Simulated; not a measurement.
**Question.** BaTiO3 in space group P4mm (No. 99; Ti on 1b, Ba on 1a, O on 1b, O on 2c) is relaxed with DFT-r²SCAN with PAW potentials. What lattice parameters of the conventional cell result?

**Answer.** a = 3.972 Å, c = 4.114 Å.

**Question.** Give the free coordinates with the occupied sites.

**Answer.** In one choice of origin and axes:

| atom | site | symmetry | x | y | z |
|---|---|---|---|---|---|
| Ti | 1b | 4mm | 0.5000 | 0.5000 | 0.4524 |
| Ba | 1a | 4mm | 0.0000 | 0.0000 | 0.9343 |
| O | 1b | 4mm | 0.5000 | 0.5000 | 0.8951 |
| O | 2c | 2mm. | 0.0000 | 0.5000 | 0.4121 |

**Question.** Is it a metal or does it have a gap at this level?

**Answer.** A gap of 2.23 eV, indirect.

Measured, for comparison: gap (eV) 3.26 [optical gap; temperature not stated; as given in Jiangang He, Cesare Franchini, Journal of Physics Condensed Matter (2017), arXiv:1706.08159] against 2.23. The calculation is for a static lattice.

Symmetry was held in the r²SCAN relaxation. At this level the phase is dynamically unstable (imaginary phonons). No spin polarisation was allowed. Spin–orbit coupling is left out wherever it is not named.

Potentials: the later of the program's two PAW sets.
